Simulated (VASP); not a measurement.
## Lattice constant a of rock-salt oxides and chalcogenides of divalent metals: measurement against SCAN

Computed values from VASP (plane waves, PAW); cells keep the symmetry of their structure type. Static lattice, each level at its own minimum.

Here x stands for SCAN a and y for measured a.

| solid | SCAN a (Å) | measured a (Å) | cut-off (eV) | basis of the measured value |
|---|---|---|---|---|
| MgSe | 5.456 | 5.460 | 520 | room temperature, as measured |
| CaSe | 5.934 | 5.916 | 520 | room temperature, as measured |
| SnTe | 6.343 | 6.316 | 520 | room temperature, as measured |
| BaS | 6.442 | 6.389 | 520 | room temperature, as measured |
| SrTe | 6.704 | 6.659 | 520 | room temperature presumed (not given), as measured |
| BaTe | 7.079 | ? | 520 | room temperature, as measured |

Task: Using a straight line, estimate the missing y at x = 7.079 from the other rows, showing the fit.

Result: With u = x - 6.2, the rows have u = -0.7440, -0.2660, 0.1430, 0.2420, 0.5040. Means: u -0.024200, y 6.1480. About the means, the sum of products is 0.91347 and the sum of squares of u is 0.95439; the slope is their ratio. Least squares gives y = 6.1712 + 0.95713·u. Residuals (row less fit): 0.0009, -0.0006, 0.0079, -0.0138, 0.0054; standard error 0.0097 (degrees of freedom: 3). The slope is 0.957 with a standard error of 0.0100. Before the fit, SCAN less measured has mean 0.0278, mean absolute 0.0294 and median absolute 0.0270 Å over these 5 rows. At the withheld row, u = 0.8790, so y = 6.1712 + 0.95713 × 0.8790 = 7.0125 Å. The measured value is 7.007 Å, 0.0055 Å below the prediction (0.4 % of the range of y in the table). The row lies outside the fitted rows, so this is an extrapolation. From the scatter of the fitted rows alone, a prediction at this place has a standard error of 0.0140 Å, so the miss is 0.4 times that.

Plain SCAN misses this row by 0.072 Å. These measured values aren't marked as zero-point corrected, so thermal and zero-point effects can be part of a miss beside the level's own error; see the basis column. SnTe stands in this structure, which distorts at low temperature. The rows are a random draw of 6 from the 6 solids that have both values on this basis (room or unstated temperature), of 12 computed in this series. Not drawn: V to Ni and open 4f shells, rows kept for tests, unfit runs, cells that left their space group, values derived or compiled from fits, values whose temperature is given only as extrapolated, encyclopaedia, home-page and unnamed sources, sources from 2025 on, soft halide and hydride lattices. Measured values as quoted by these papers, many of them computational: MgSe M J Lucero et al., Journal of Physics Condensed Matter (2012), arXiv:1111.4515; CaSe M J Lucero et al., Journal of Physics Condensed Matter (2012), arXiv:1111.4515; SnTe Ayanesh Maiti et al., Applied Physics Letters (2022), arXiv:2109.01420; BaS M J Lucero et al., Journal of Physics Condensed Matter (2012), arXiv:1111.4515; SrTe S. C. Rakesh Roshan et al., ACS Applied Energy Materials (2021), arXiv:2110.13857; BaTe M J Lucero et al., Journal of Physics Condensed Matter (2012), arXiv:1111.4515.
